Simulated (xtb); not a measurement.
xtb input (GFN2-xTB):

```bash
xtb mol.xyz --gfn 2 --sp --chrg 1 --uhf 1
```
mol.xyz:
```
10

C      1.17547519    -0.60125259     0.13458040
C      1.06767332     0.78449851     0.07742256
N     -0.10839064     1.39331954    -0.05747002
C     -1.17547519     0.60125259    -0.13458040
C     -1.06767332    -0.78449851    -0.07742256
N      0.10839064    -1.39331954     0.05747002
H      2.14215789    -1.08023150     0.24473484
H      1.94809512     1.41436994     0.14184043
H     -2.14215789     1.08023150    -0.24473484
H     -1.94809512    -1.41436994    -0.14184043
```

Output:

```
           -------------------------------------------------
          |                Calculation Setup                |
           -------------------------------------------------

           -------------------------------------------------
          |                 G F N 2 - x T B                 |
           -------------------------------------------------

        Reference                      10.1021/acs.jctc.8b01176
      * Hamiltonian:
        H0-scaling (s, p, d)           1.850000    2.230000    2.230000
        zeta-weighting                 0.500000
      * Dispersion:
        s8                             2.700000
        a1                             0.520000
        a2                             5.000000
        s9                             5.000000
      * Repulsion:
        kExp                           1.500000    1.000000
        rExp                           1.000000
      * Coulomb:
        alpha                          2.000000
        third order                    shell-resolved
        anisotropic                    true
        a3                             3.000000
        a5                             4.000000
        cn-shift                       1.200000
        cn-exp                         4.000000
        max-rad                        5.000000

          ...................................................
          :                      SETUP                      :
          :.................................................:
          :  # basis functions                  28          :
          :  # atomic orbitals                  28          :
          :  # shells                           16          :
          :  # electrons                        29          :
          :  max. iterations                   250          :
          :  Hamiltonian                  GFN2-xTB          :
          :  restarted?                      false          :
          :  GBSA solvation                  false          :
          :  PC potential                    false          :
          :  electronic temp.          300.0000000     K    :
          :  accuracy                    1.0000000          :
          :  -> integral cutoff          0.2500000E+02      :
          :  -> integral neglect         0.1000000E-07      :
          :  -> SCF convergence          0.1000000E-05 Eh   :
          :  -> wf. convergence          0.1000000E-03 e    :
          :  Broyden damping             0.4000000          :
          :  net charge                          1          :
          :  unpaired electrons                  1          :
          ...................................................

 iter      E             dE          RMSdq      gap      omega  full diag
   1    -16.0841115 -0.160841E+02  0.572E+00    2.42       0.0  T
   2    -16.1566429 -0.725314E-01  0.368E+00    2.56       1.0  T
   3    -16.1664219 -0.977901E-02  0.199E+00    2.42       1.0  T
   4    -16.1677401 -0.131822E-02  0.192E-01    2.33       1.0  T
   5    -16.1678316 -0.915249E-04  0.467E-02    2.34       1.0  T
   6    -16.1678335 -0.187342E-05  0.146E-02    2.34       2.2  T
   7    -16.1678335 -0.458883E-07  0.160E-03    2.34      19.8  T
   8    -16.1678335  0.920366E-09  0.438E-04    2.34      72.2  T
   9    -16.1678335 -0.164913E-08  0.174E-05    2.34    1812.5  T

   *** convergence criteria satisfied after 9 iterations ***

         #    Occupation            Energy/Eh            Energy/eV
      -------------------------------------------------------------
         1        2.0000           -0.9337903             -25.4097
       ...           ...                  ...                  ...
         9        2.0000           -0.7443782             -20.2556
        10        2.0000           -0.7264495             -19.7677
        11        2.0000           -0.7260351             -19.7564
        12        2.0000           -0.6855334             -18.6543
        13        2.0000           -0.6852126             -18.6456
        14        2.0000           -0.6744813             -18.3536
        15        1.0000           -0.6171850             -16.7945 (HOMO)
        16                         -0.5312019             -14.4547 (LUMO)
        17                         -0.4933581             -13.4250
        18                         -0.3803464             -10.3498
        19                         -0.1130945              -3.0775
        20                         -0.0781881              -2.1276
       ...                                ...                  ...
        28                          0.3368006               9.1648
      -------------------------------------------------------------
                  HL-Gap            0.0859831 Eh            2.3397 eV
             Fermi-level           -0.6100133 Eh          -16.5993 eV

 SCC (total)                   0 d,  0 h,  0 min,  0.003 sec
 SCC setup                      ...        0 min,  0.000 sec (  1.638%)
 Dispersion                     ...        0 min,  0.000 sec (  1.774%)
 classical contributions        ...        0 min,  0.000 sec (  0.256%)
 integral evaluation            ...        0 min,  0.001 sec ( 16.788%)
 iterations                     ...        0 min,  0.001 sec ( 42.341%)
 molecular gradient             ...        0 min,  0.001 sec ( 34.779%)
 printout                       ...        0 min,  0.000 sec (  2.235%)

         :::::::::::::::::::::::::::::::::::::::::::::::::::::
         ::                     SUMMARY                     ::
         :::::::::::::::::::::::::::::::::::::::::::::::::::::
         :: total energy             -15.922349564152 Eh    ::
         :: gradient norm              0.118165409152 Eh/a0 ::
         :: HOMO-LUMO gap              2.339719607391 eV    ::
         ::.................................................::
         :: SCC energy               -16.167831090418 Eh    ::
         :: -> isotropic ES            0.112460111548 Eh    ::
         :: -> anisotropic ES         -0.014753877649 Eh    ::
         :: -> anisotropic XC          0.016994317840 Eh    ::
         :: -> dispersion             -0.005509752104 Eh    ::
         :: repulsion energy           0.245481526266 Eh    ::
         :: add. restraining           0.000000000000 Eh    ::
         :: total charge               1.000000000000 e     ::
         :::::::::::::::::::::::::::::::::::::::::::::::::::::

           -------------------------------------------------
          |                Property Printout                |
           -------------------------------------------------

    * Orbital Energies and Occupations

         #    Occupation            Energy/Eh            Energy/eV
      -------------------------------------------------------------
         1        2.0000           -0.9337903             -25.4097
       ...           ...                  ...                  ...
         3        2.0000           -0.8838108             -24.0497
         4        2.0000           -0.8509196             -23.1547
         5        2.0000           -0.8418451             -22.9078
         6        2.0000           -0.7889074             -21.4673
         7        2.0000           -0.7791121             -21.2007
         8        2.0000           -0.7790342             -21.1986
         9        2.0000           -0.7443782             -20.2556
        10        2.0000           -0.7264495             -19.7677
        11        2.0000           -0.7260351             -19.7564
        12        2.0000           -0.6855334             -18.6543
        13        2.0000           -0.6852126             -18.6456
        14        2.0000           -0.6744813             -18.3536
        15        1.0000           -0.6171850             -16.7945 (HOMO)
        16                         -0.5312019             -14.4547 (LUMO)
        17                         -0.4933581             -13.4250
        18                         -0.3803464             -10.3498
        19                         -0.1130945              -3.0775
        20                         -0.0781881              -2.1276
        21                         -0.0772539              -2.1022
        22                         -0.0744230              -2.0252
        23                         -0.0420549              -1.1444
        24                          0.1393870               3.7929
        25                          0.1430920               3.8937
        26                          0.1454682               3.9584
       ...                                ...                  ...
        28                          0.3368006               9.1648
      -------------------------------------------------------------
                  HL-Gap            0.0859831 Eh            2.3397 eV
             Fermi-level           -0.6100133 Eh          -16.5993 eV

     #   Z          covCN         q      C6AA      α(0)
     1   6 C        2.906     0.073    26.372     8.420
     2   6 C        2.906     0.073    26.372     8.420
     3   7 N        1.837     0.019    21.594     6.887
     4   6 C        2.906     0.073    26.372     8.420
     5   6 C        2.906     0.073    26.372     8.420
     6   7 N        1.837     0.019    21.594     6.887
     7   1 H        0.925     0.168     1.279     1.769
     8   1 H        0.925     0.168     1.279     1.769
     9   1 H        0.925     0.168     1.279     1.769
    10   1 H        0.925     0.168     1.279     1.769

 Mol. C6AA /au·bohr⁶  :       1178.358571
 Mol. C8AA /au·bohr⁸  :      28799.844652
 Mol. α(0) /au        :         54.529568

Wiberg/Mayer (AO) data.
largest (>0.10) Wiberg bond orders for each atom

 ---------------------------------------------------------------------------
     #   Z sym  total        # sym  WBO       # sym  WBO       # sym  WBO
 ---------------------------------------------------------------------------
     1   6 C    3.947 --     6 N    1.497     2 C    1.332     7 H    0.918
                             4 C    0.135
     2   6 C    3.947 --     3 N    1.497     1 C    1.332     8 H    0.918
                             5 C    0.135
     3   7 N    3.405 --     2 C    1.497     4 C    1.497     6 N    0.290
     4   6 C    3.947 --     3 N    1.497     5 C    1.332     9 H    0.918
                             1 C    0.135
     5   6 C    3.947 --     6 N    1.497     4 C    1.332    10 H    0.918
                             2 C    0.135
     6   7 N    3.405 --     5 C    1.497     1 C    1.497     3 N    0.290
     7   1 H    0.971 --     1 C    0.918
     8   1 H    0.971 --     2 C    0.918
     9   1 H    0.971 --     4 C    0.918
    10   1 H    0.971 --     5 C    0.918
 ---------------------------------------------------------------------------

Topologies differ in total number of bonds
Writing topology from bond orders to xtbtopo.mol

molecular dipole:
                 x           y           z       tot (Debye)
 q only:        0.000      -0.000       0.000
   full:        0.000      -0.000       0.000       0.000
molecular quadrupole (traceless):
                xx          xy          yy          xz          yz          zz
 q only:        9.007       0.863      -1.161       1.626      -0.147      -7.846
  q+dip:       11.149       1.092      -1.758       1.980      -0.158      -9.391
   full:        9.808       1.086      -3.228       1.572      -0.012      -6.580

           -------------------------------------------------
          | TOTAL ENERGY              -15.922349564152 Eh   |
          | GRADIENT NORM               0.118165409152 Eh/α |
          | HOMO-LUMO GAP               2.339719607391 eV   |
           -------------------------------------------------

------------------------------------------------------------------------
------------------------------------------------------------------------
Note: The following floating-point exceptions are signalling: IEEE_UNDERFLOW_FLAG IEEE_DENORMAL
normal termination of xtb
 total:
 SCF:
```
